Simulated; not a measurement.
# Li₂− (doublet): one geometry, many settings at distance Li1–Li2 = 5.060 Å

What do other methods and options give for Li₂− (doublet) at this geometry, and how long do they take?

Computed with an electronic-structure code, Gaussian basis. Level: the settings change from run to run.

44 further runs of the same task are left out: 27 for a known fault of the program, 16 that didn't finish, 1 set aside as unsound or not needed.

**1. The geometry**

The geometry derives from a PBE0/def2-TZVPD stationary point (not a proven minimum). One bond is set to the value named and the two fragments are kept rigid.

2 atoms, charge -1, spin multiplicity 2.

Atoms are counted from 1 here; the program's logs count them from 0.

No contacts short enough for the rule that draws bonds.

**2. MRCISD+Q(1,4)/def2-mTZVP**

The input, in.yaml:

```yaml
crystal:
  periodic: [false, false, false]
  atoms:
    - {symbol: Li, position_ang: [0.000000, 0.000000, 0.000000]}
    - {symbol: Li, position_ang: [0.000000, 0.000000, 5.060000]}
basis:
  gaussian: {orbitals: def2-mTZVP}
total_charge: -1
magnetization: {spin_polarized: false, initial_magnetization: 1}
correlation: {method: fic_mrcisd_q, electrons: outside_noble_gas, active_space: {window: {electrons: 1, orbitals: 4}}}
```

Launch:

```console
$ dft run in.yaml --threads 1 --pin off --events-out ev --progress --plain --max-ram 2393MiB
```

Standard output (excerpt; [...] marks lines left out):

```text
Functional definition: HF
  name "HF"
  cite "Fock, Z. Phys. 61, 126 (1930) doi:10.1007/BF01340294"
  parent pbe
[...]
203 factors; integrals over basis functions are off by at most 2.9e-4 eV
[...]
mean field -404.31342830 eV, -14.8582444366 hartree, gradient 2.8e-6 eV, S^2 0.750000; 10 other end points of the search recorded, 0 dependent functions left out
reference -404.27086327 eV, -14.8566802004 hartree; 4, 3 occupied and 12, 13 virtual orbitals, 203 factors
state -404.31342830 eV, -14.8582444366 hartree
contracted CI cycle   1: correlation 0.00000000 eV, 0.0000000000 hartree, residual 2.24e0 eV
contracted CI cycle   2: correlation -0.42361384 eV, -0.0155675215 hartree, residual 7.51e-1 eV
contracted CI cycle   3: correlation -0.47814058 eV, -0.0175713421 hartree, residual 4.80e-1 eV
contracted CI cycle   4: correlation -0.49642460 eV, -0.0182432677 hartree, residual 3.74e-1 eV
contracted CI cycle   5: correlation -0.50837705 eV, -0.0186825119 hartree, residual 3.02e-1 eV
contracted CI cycle   6: correlation -0.51078773 eV, -0.0187711029 hartree, residual 1.31e-1 eV
contracted CI cycle   7: correlation -0.51125216 eV, -0.0187881702 hartree, residual 4.28e-2 eV
contracted CI cycle   8: correlation -0.51130237 eV, -0.0187900156 hartree, residual 1.72e-2 eV
contracted CI cycle   9: correlation -0.51130934 eV, -0.0187902718 hartree, residual 6.61e-3 eV
contracted CI cycle  10: correlation -0.51131035 eV, -0.0187903089 hartree, residual 2.64e-3 eV
contracted CI cycle  11: correlation -0.51131047 eV, -0.0187903130 hartree, residual 1.25e-3 eV
contracted CI cycle  12: correlation -0.51131048 eV, -0.0187903135 hartree, residual 3.22e-4 eV
state -404.31342830 eV, -14.8582444366 hartree; corrected -404.92048489 eV, -14.8805533549 hartree
WARN: 3 active orbitals are nearly empty or full. The corrections depend on them more than the energy does, and are more stable in an active space without them
Total energy: -404.92048489 eV, -14.8805533549 hartree
```

Wall time 0.39 s (1 thread of Arm Neoverse V1, shared host).

From the report: 4 determinants; active occupations 1.00, 0.00, 0.00, 0.00. The report marks this result as in doubt.

**3. FCI states/def2-SVPD**

The input, in.yaml:

```yaml
crystal:
  periodic: [false, false, false]
  atoms:
    - {symbol: Li, position_ang: [0.000000, 0.000000, 0.000000]}
    - {symbol: Li, position_ang: [0.000000, 0.000000, 5.060000]}
basis:
  gaussian: {orbitals: def2-SVPD}
total_charge: -1
magnetization: {spin_polarized: false, initial_magnetization: 1}
correlation: {active_space: {window: {electrons: 3, orbitals: 22}, states: [{multiplicity: 2, weights: [1, 1, 1, 1]}], fixed_orbitals: true}}
```

The command is unchanged.

Standard output:

```text
Functional definition: HF
  name "HF"
  cite "Fock, Z. Phys. 61, 126 (1930) doi:10.1007/BF01340294"
  parent pbe
  exchange = exact_x
  correlation = 0
543 factors; integrals over basis functions are off by at most 9.9e-8 eV
mean field evaluation 1: about -403.9862 eV, gradient 6.7e-1 eV
mean field evaluation 2: about -403.9862 eV, gradient 6.7e-1 eV
mean field evaluation 4: about -404.0058 eV, gradient 1.8e-3 eV
mean field evaluation 8: about -404.0768 eV, gradient 4.5e-1 eV
mean field evaluation 16: about -404.1528 eV, gradient 1.2e-6 eV
mean field evaluation 32: about -403.4832 eV, gradient 7.2e-1 eV
mean field evaluation 64: about -403.4670 eV, gradient 1.7e0 eV
mean field -404.15275922 eV, -14.8523399569 hartree, gradient 1.9e-6 eV, S^2 0.750000; 11 other end points of the search recorded, 0 dependent functions left out
reference -404.15275922 eV, -14.8523399569 hartree; 4, 3 occupied and 20, 21 virtual orbitals, 543 factors
state -405.11086776 eV, -14.8875497963 hartree
state -404.67016070 eV, -14.8713541105 hartree
state -404.03184964 eV, -14.8478966117 hartree
state -404.03184964 eV, -14.8478966117 hartree
Total energy: -404.46118194 eV, -14.8636742826 hartree
```

Run time: 1.2 s. Hardware: 1 thread of Arm Neoverse V1, shared host.

**4. CCSD on UHF/cc-pVTZ-DK**

The input, in.yaml:

```yaml
crystal:
  periodic: [false, false, false]
  atoms:
    - {symbol: Li, position_ang: [0.000000, 0.000000, 0.000000]}
    - {symbol: Li, position_ang: [0.000000, 0.000000, 5.060000]}
basis:
  gaussian: {orbitals: cc-pVTZ-DK}
total_charge: -1
magnetization: {spin_polarized: true, initial_magnetization: 1}
correlation: {method: ccsd, electrons: outside_noble_gas}
output: {forces: true}
```

Launched as before.

Standard output (excerpt; [...] marks lines left out):

```text
Functional definition: HF
  name "HF"
  cite "Fock, Z. Phys. 61, 126 (1930) doi:10.1007/BF01340294"
  parent pbe
[...]
356 factors; integrals over basis functions are off by at most 1.1e-3 eV
[...]
mean field -404.89002065 eV, -14.8794338146 hartree, gradient 1.8e-6 eV, S^2 1.366750; 38 other end points of the search recorded, 0 dependent functions left out
determinant -404.89002065 eV, -14.8794338146 hartree, with singles and doubles -405.50332759 eV, -14.9019724289 hartree
determinant -404.73806361 eV, -14.8738494963 hartree, with singles and doubles -405.31611208 eV, -14.8950923860 hartree
determinant -403.94148878 eV, -14.8445759114 hartree, with singles and doubles -405.02552640 eV, -14.8844135590 hartree
determinant -403.92663599 eV, -14.8440300815 hartree, with singles and doubles -404.74505914 eV, -14.8741065775 hartree
[...]
determinant -404.52271064 eV, -14.8659354207 hartree, with singles and doubles -405.45656229 eV, -14.9002538359 hartree
determinant -404.52271064 eV, -14.8659354207 hartree, with singles and doubles -405.48495477 eV, -14.9012972403 hartree
2 core orbitals not correlated: weight in the atoms' cores, before any rotation towards them, 1.000 or more for the frozen orbitals, at most 0.000 for the correlated occupied ones
reference -404.89002065 eV, -14.8794338146 hartree; 2, 1 occupied and 56, 57 virtual orbitals, 356 factors
second order -0.25429286 eV of doubles, -0.00000000 eV of singles
cycle   1  -0.63465876 eV  change   -1.8e-7 eV  update   2.6e-6
[...]
cycle   5  -0.63465907 eV  change    1.1e-7 eV  update   1.5e-7
[...]
Total energy: -405.52467972 eV, -14.9027571051 hartree
Relativity: scalar
Atom 0 at     0.000000     0.000000     0.000000 Å, force    -0.000000     0.000000     0.214097 eV/Å
Atom 1 at     0.000000     0.000000     5.060000 Å, force    -0.000000    -0.000000    -0.214097 eV/Å
Dipole moment:     0.000000     0.000000    -0.000000 e Å
```

Run time: 13 s. Hardware: 1 thread of Arm Neoverse V1, shared host.

From the report: ⟨S²⟩ of the determinant 1.367 (pure doublet: 0.75); correlation -0.6347 eV; T1 0.147; largest double amplitude 0.15. The determinant is far from a pure spin state, so its energy mixes those of several spin states (harmless only where they are near-degenerate, as at dissociation).

**5. MRCISD+Q(relaxed)(7,6)/STO-3G**

The input, in.yaml:

```yaml
crystal:
  periodic: [false, false, false]
  atoms:
    - {symbol: Li, position_ang: [0.000000, 0.000000, 0.000000]}
    - {symbol: Li, position_ang: [0.000000, 0.000000, 5.060000]}
basis:
  gaussian: {orbitals: STO-3G}
total_charge: -1
magnetization: {spin_polarized: false, initial_magnetization: 1}
hamiltonian: {pseudopotentials: {relativity: scalar}}
correlation: {method: fic_mrcisd_q_relaxed, electrons: valence, active_space: {window: {electrons: 7, orbitals: 6}, states: [{multiplicity: 2, weights: [0.5, 1]}], root: 0}}
```

The command is unchanged.

Standard output:

```text
Functional definition: HF
  name "HF"
  cite "Fock, Z. Phys. 61, 126 (1930) doi:10.1007/BF01340294"
  parent pbe
  exchange = exact_x
  correlation = 0
143 factors; integrals over basis functions are off by at most 7.5e-8 eV
mean field evaluation 1: about -395.7393 eV, gradient 6.8e-1 eV
mean field evaluation 2: about -395.7432 eV, gradient 7.0e-1 eV
mean field evaluation 4: about -395.7593 eV, gradient 2.6e-1 eV
mean field evaluation 8: about -395.7620 eV, gradient 5.4e-5 eV
mean field evaluation 16: about -395.8497 eV, gradient 1.3e-1 eV
mean field evaluation 32: about -395.7620 eV, gradient 9.3e-7 eV
mean field evaluation 64: about -395.7561 eV, gradient 5.2e-2 eV
mean field -395.85031794 eV, -14.5472308674 hartree, gradient 3.3e-6 eV, S^2 0.750000; 7 other end points of the search recorded, 0 dependent functions left out
reference -395.76195028 eV, -14.5439834156 hartree; 4, 3 occupied and 6, 7 virtual orbitals, 143 factors
state -396.56625901 eV, -14.5735412164 hartree
state -396.01130442 eV, -14.5531470112 hartree
contracted CI cycle   1: correlation 0.00000000 eV, 0.0000000000 hartree, residual 2.02e0 eV
contracted CI cycle   2: correlation -0.33512686 eV, -0.0123156850 hartree, residual 1.11e0 eV
contracted CI cycle   3: correlation -0.40872895 eV, -0.0150205119 hartree, residual 6.16e-1 eV
contracted CI cycle   4: correlation -0.43036615 eV, -0.0158156643 hartree, residual 2.46e-1 eV
contracted CI cycle   5: correlation -0.43659421 eV, -0.0160445415 hartree, residual 1.80e-1 eV
contracted CI cycle   6: correlation -0.43995853 eV, -0.0161681776 hartree, residual 1.45e-1 eV
contracted CI cycle   7: correlation -0.44236177 eV, -0.0162564952 hartree, residual 1.25e-1 eV
contracted CI cycle   8: correlation -0.44315572 eV, -0.0162856723 hartree, residual 7.03e-2 eV
contracted CI cycle   9: correlation -0.44353449 eV, -0.0162995919 hartree, residual 4.20e-2 eV
contracted CI cycle  10: correlation -0.44360887 eV, -0.0163023253 hartree, residual 1.45e-2 eV
contracted CI cycle  11: correlation -0.44362214 eV, -0.0163028129 hartree, residual 7.87e-3 eV
contracted CI cycle  12: correlation -0.44362464 eV, -0.0163029046 hartree, residual 4.25e-3 eV
contracted CI cycle  13: correlation -0.44362558 eV, -0.0163029393 hartree, residual 2.09e-3 eV
contracted CI cycle  14: correlation -0.44362581 eV, -0.0163029478 hartree, residual 1.02e-3 eV
state -396.56625901 eV, -14.5735412164 hartree; corrected -397.03936121 eV, -14.5909274015 hartree
contracted CI cycle   1: correlation -0.00000000 eV, -0.0000000000 hartree, residual 1.91e0 eV
contracted CI cycle   2: correlation -0.32325714 eV, -0.0118794808 hartree, residual 1.19e0 eV
contracted CI cycle   3: correlation -0.47667766 eV, -0.0175175811 hartree, residual 1.06e0 eV
contracted CI cycle   4: correlation -0.55654614 eV, -0.0204526933 hartree, residual 6.51e-1 eV
contracted CI cycle   5: correlation -0.10063701 eV, -0.0036983417 hartree, residual 2.71e0 eV
contracted CI cycle   6: correlation -0.38369850 eV, -0.0141006600 hartree, residual 9.92e-1 eV
contracted CI cycle   7: correlation -0.46137598 eV, -0.0169552547 hartree, residual 7.08e-1 eV
contracted CI cycle   8: correlation 0.25159921 eV, 0.0092461006 hartree, residual 2.32e0 eV
contracted CI cycle   9: correlation -0.19775437 eV, -0.0072673391 hartree, residual 2.11e0 eV
contracted CI cycle  10: correlation -0.24820706 eV, -0.0091214411 hartree, residual 1.84e0 eV
contracted CI cycle  11: correlation -0.19580906 eV, -0.0071958504 hartree, residual 2.24e0 eV
contracted CI cycle  12: correlation -0.24613831 eV, -0.0090454161 hartree, residual 1.79e0 eV
contracted CI cycle  13: correlation -0.50620672 eV, -0.0186027537 hartree, residual 8.69e-1 eV
contracted CI cycle  14: correlation 0.25763709 eV, 0.0094679883 hartree, residual 3.02e0 eV
contracted CI cycle  15: correlation -0.20217127 eV, -0.0074296572 hartree, residual 2.41e0 eV
contracted CI cycle  16: correlation -0.38711550 eV, -0.0142262324 hartree, residual 1.13e0 eV
contracted CI cycle  17: correlation -0.49195377 eV, -0.0180789677 hartree, residual 7.29e-1 eV
contracted CI cycle  18: correlation 0.37406291 eV, 0.0137465586 hartree, residual 2.83e0 eV
contracted CI cycle  19: correlation -0.52872299 eV, -0.0194302115 hartree, residual 8.35e-1 eV
contracted CI cycle  20: correlation 0.21504404 eV, 0.0079027228 hartree, residual 2.35e0 eV
contracted CI cycle  21: correlation -0.45191569 eV, -0.0166075953 hartree, residual 6.66e-1 eV
contracted CI cycle  22: correlation -0.47126675 eV, -0.0173187336 hartree, residual 5.24e-1 eV
contracted CI cycle  23: correlation -0.40108583 eV, -0.0147396326 hartree, residual 1.79e0 eV
contracted CI cycle  24: correlation -0.45303024 eV, -0.0166485541 hartree, residual 5.78e-1 eV
contracted CI cycle  25: correlation -0.47065212 eV, -0.0172961463 hartree, residual 3.21e-1 eV
contracted CI cycle  26: correlation -0.48073198 eV, -0.0176665743 hartree, residual 4.49e-1 eV
contracted CI cycle  27: correlation -0.43847089 eV, -0.0161135078 hartree, residual 8.78e-1 eV
contracted CI cycle  28: correlation -0.46660317 eV, -0.0171473504 hartree, residual 3.73e-1 eV
contracted CI cycle  29: correlation -0.47160968 eV, -0.0173313361 hartree, residual 1.60e-1 eV
contracted CI cycle  30: correlation -0.47324156 eV, -0.0173913065 hartree, residual 1.21e-1 eV
contracted CI cycle  31: correlation -0.47919563 eV, -0.0176101145 hartree, residual 6.00e-1 eV
contracted CI cycle  32: correlation -0.47069843 eV, -0.0172978482 hartree, residual 1.53e-1 eV
contracted CI cycle  33: correlation -0.47179831 eV, -0.0173382680 hartree, residual 8.47e-2 eV
contracted CI cycle  34: correlation -0.47205823 eV, -0.0173478198 hartree, residual 5.30e-2 eV
contracted CI cycle  35: correlation -0.47239973 eV, -0.0173603698 hartree, residual 1.04e-1 eV
contracted CI cycle  36: correlation -0.47143928 eV, -0.0173250740 hartree, residual 1.45e-1 eV
contracted CI cycle  37: correlation -0.47190643 eV, -0.0173422415 hartree, residual 4.09e-2 eV
contracted CI cycle  38: correlation -0.47198257 eV, -0.0173450397 hartree, residual 2.67e-2 eV
contracted CI cycle  39: correlation -0.47201737 eV, -0.0173463183 hartree, residual 2.20e-2 eV
contracted CI cycle  40: correlation -0.47215815 eV, -0.0173514920 hartree, residual 1.17e-1 eV
contracted CI cycle  41: correlation -0.47196390 eV, -0.0173443533 hartree, residual 2.29e-2 eV
contracted CI cycle  42: correlation -0.47198484 eV, -0.0173451228 hartree, residual 1.20e-2 eV
contracted CI cycle  43: correlation -0.47199062 eV, -0.0173453353 hartree, residual 8.65e-3 eV
contracted CI cycle  44: correlation -0.47199808 eV, -0.0173456096 hartree, residual 1.50e-2 eV
contracted CI cycle  45: correlation -0.47197442 eV, -0.0173447399 hartree, residual 2.95e-2 eV
contracted CI cycle  46: correlation -0.47198805 eV, -0.0173452408 hartree, residual 6.28e-3 eV
contracted CI cycle  47: correlation -0.47198945 eV, -0.0173452922 hartree, residual 3.44e-3 eV
contracted CI cycle  48: correlation -0.47199030 eV, -0.0173453237 hartree, residual 4.26e-3 eV
contracted CI cycle  49: correlation -0.47199761 eV, -0.0173455921 hartree, residual 2.65e-2 eV
contracted CI cycle  50: correlation -0.47198857 eV, -0.0173452600 hartree, residual 5.45e-3 eV
contracted CI cycle  51: correlation -0.47198965 eV, -0.0173452996 hartree, residual 2.61e-3 eV
contracted CI cycle  52: correlation -0.47198992 eV, -0.0173453095 hartree, residual 1.67e-3 eV
contracted CI cycle  53: correlation -0.47199013 eV, -0.0173453172 hartree, residual 1.87e-3 eV
contracted CI cycle  54: correlation -0.47199148 eV, -0.0173453671 hartree, residual 1.19e-2 eV
contracted CI cycle  55: correlation -0.47198982 eV, -0.0173453061 hartree, residual 1.85e-3 eV
contracted CI cycle  56: correlation -0.47198993 eV, -0.0173453101 hartree, residual 9.47e-4 eV
state -396.01130442 eV, -14.5531470112 hartree; corrected -396.53030068 eV, -14.5722197723 hartree
state -396.48447006 eV, -14.5705355281 hartree
state -396.01481834 eV, -14.5532761455 hartree
contracted CI cycle   1: correlation 0.00000000 eV, 0.0000000000 hartree, residual 2.16e0 eV
contracted CI cycle   2: correlation -0.47937367 eV, -0.0176166576 hartree, residual 1.19e0 eV
contracted CI cycle   3: correlation -0.51998353 eV, -0.0191090423 hartree, residual 3.93e-1 eV
contracted CI cycle   4: correlation -0.52576358 eV, -0.0193214552 hartree, residual 1.40e-1 eV
contracted CI cycle   5: correlation -0.52746194 eV, -0.0193838688 hartree, residual 8.38e-2 eV
contracted CI cycle   6: correlation -0.52770883 eV, -0.0193929418 hartree, residual 3.21e-2 eV
contracted CI cycle   7: correlation -0.52776068 eV, -0.0193948473 hartree, residual 1.60e-2 eV
contracted CI cycle   8: correlation -0.52777531 eV, -0.0193953849 hartree, residual 1.07e-2 eV
contracted CI cycle   9: correlation -0.52778143 eV, -0.0193956097 hartree, residual 5.58e-3 eV
contracted CI cycle  10: correlation -0.52778192 eV, -0.0193956279 hartree, residual 9.79e-4 eV
state -396.48447006 eV, -14.5705355281 hartree; corrected -397.05050601 eV, -14.5913369652 hartree
contracted CI cycle   1: correlation -0.00000000 eV, -0.0000000000 hartree, residual 1.90e0 eV
contracted CI cycle   2: correlation -0.36966409 eV, -0.0135849049 hartree, residual 1.22e0 eV
contracted CI cycle   3: correlation -0.43838792 eV, -0.0161104588 hartree, residual 5.63e-1 eV
contracted CI cycle   4: correlation -0.45965095 eV, -0.0168918610 hartree, residual 3.06e-1 eV
contracted CI cycle   5: correlation -0.46938087 eV, -0.0172494290 hartree, residual 2.36e-1 eV
contracted CI cycle   6: correlation -0.47116970 eV, -0.0173151670 hartree, residual 4.78e-2 eV
contracted CI cycle   7: correlation -0.47124402 eV, -0.0173178981 hartree, residual 1.85e-2 eV
contracted CI cycle   8: correlation -0.47126493 eV, -0.0173186668 hartree, residual 1.37e-2 eV
contracted CI cycle   9: correlation -0.47127042 eV, -0.0173188686 hartree, residual 6.91e-3 eV
contracted CI cycle  10: correlation -0.47127167 eV, -0.0173189146 hartree, residual 3.09e-3 eV
contracted CI cycle  11: correlation -0.47127202 eV, -0.0173189273 hartree, residual 2.60e-3 eV
contracted CI cycle  12: correlation -0.47127234 eV, -0.0173189390 hartree, residual 2.04e-3 eV
contracted CI cycle  13: correlation -0.47127241 eV, -0.0173189415 hartree, residual 5.58e-4 eV
state -396.01481834 eV, -14.5532761455 hartree; corrected -396.52231443 eV, -14.5719262829 hartree
state -396.56625901 eV, -14.5735412164 hartree; corrected -397.03936121 eV, -14.5909274015 hartree
state -396.01130442 eV, -14.5531470112 hartree; corrected -396.53030068 eV, -14.5722197723 hartree
Total energy: -397.03936121 eV, -14.5909274015 hartree
Relativity: scalar
```

It took 2.2 s on 1 thread of Arm Neoverse V1, shared host.

From the report: 150 determinants; active occupations (of the averaged states) 2.00, 2.00, 1.40, 1.23, 0.34, 0.03.

**6. NEVPT2(1,9)/6-31G**

The input, in.yaml:

```yaml
crystal:
  periodic: [false, false, false]
  atoms:
    - {symbol: Li, position_ang: [0.000000, 0.000000, 0.000000]}
    - {symbol: Li, position_ang: [0.000000, 0.000000, 5.060000]}
basis:
  gaussian: {orbitals: 6-31G}
total_charge: -1
magnetization: {spin_polarized: false, initial_magnetization: 1}
correlation: {method: sc_nevpt2, electrons: valence, active_space: {window: {electrons: 1, orbitals: 9}}}
```

Same command.

Standard output (excerpt; [...] marks lines left out):

```text
Functional definition: HF
  name "HF"
  cite "Fock, Z. Phys. 61, 126 (1930) doi:10.1007/BF01340294"
  parent pbe
[...]
252 factors; integrals over basis functions are off by at most 1.1e-4 eV
[...]
mean field -404.12608923 eV, -14.8513598526 hartree, gradient 7.4e-6 eV, S^2 0.750000; 11 other end points of the search recorded, 0 dependent functions left out
[...]
reference -403.97199109 eV, -14.8456968506 hartree; 4, 3 occupied and 14, 15 virtual orbitals, 252 factors
state -404.12608923 eV, -14.8513598526 hartree
state -404.12608923 eV, -14.8513598526 hartree; corrected -404.54815635 eV, -14.8668705332 hartree
WARN: 8 active orbitals are nearly empty or full. The corrections depend on them more than the energy does, and are more stable in an active space without them
Total energy: -404.54815635 eV, -14.8668705332 hartree
```

It took 0.54 s on 1 thread of Arm Neoverse V1, shared host.

From the report: 4 determinants; active occupations 1.00, 0.00, 0.00, 0.00, 0.00, 0.00, 0.00, 0.00, 0.00. The report marks this result as in doubt.

**7. CISD/cc-pCVTZ**

The input, in.yaml:

```yaml
crystal:
  periodic: [false, false, false]
  atoms:
    - {symbol: Li, position_ang: [0.000000, 0.000000, 0.000000]}
    - {symbol: Li, position_ang: [0.000000, 0.000000, 5.060000]}
basis:
  gaussian: {orbitals: cc-pCVTZ, point_charges: [{charge: 0.50, position_ang: [4.648, 0.031, -0.263]}]}
total_charge: -1
magnetization: {spin_polarized: false, initial_magnetization: 1}
correlation: {active_space: {ras: {orbitals: [3, 1, 82], electrons: 7, max_holes: 2, max_particles: 2}, fixed_orbitals: true}}
accuracy: high
```

Same command.

Standard output:

```text
Functional definition: HF
  name "HF"
  cite "Fock, Z. Phys. 61, 126 (1930) doi:10.1007/BF01340294"
  parent pbe
  exchange = exact_x
  correlation = 0
1045 factors; integrals over basis functions are off by at most 2.7e-9 eV
mean field evaluation 1: about -405.8042 eV, gradient 1.5e0 eV
mean field evaluation 2: about -405.8039 eV, gradient 1.4e0 eV
mean field evaluation 4: about -406.0251 eV, gradient 7.6e-1 eV
mean field evaluation 8: about -406.0795 eV, gradient 4.9e-1 eV
mean field evaluation 16: about -406.0975 eV, gradient 2.2e-6 eV
mean field evaluation 32: about -405.2914 eV, gradient 2.5e0 eV
mean field evaluation 64: about -406.0822 eV, gradient 4.5e-1 eV
mean field -406.09752247 eV, -14.9238086882 hartree, gradient 3.1e-8 eV, S^2 0.750000; 6 other end points of the search recorded, 0 dependent functions left out
reference -406.09752247 eV, -14.9238086882 hartree; 4, 3 occupied and 82, 83 virtual orbitals, 1045 factors
state -408.98781494 eV, -15.0300249772 hartree
Total energy: -408.98781494 eV, -15.0300249772 hartree
```

Wall time 22 s (1 thread of Arm Neoverse V1, shared host); peak memory 0.55 GiB.

From the report: 162,446 determinants.

[end of part 1 of 2]
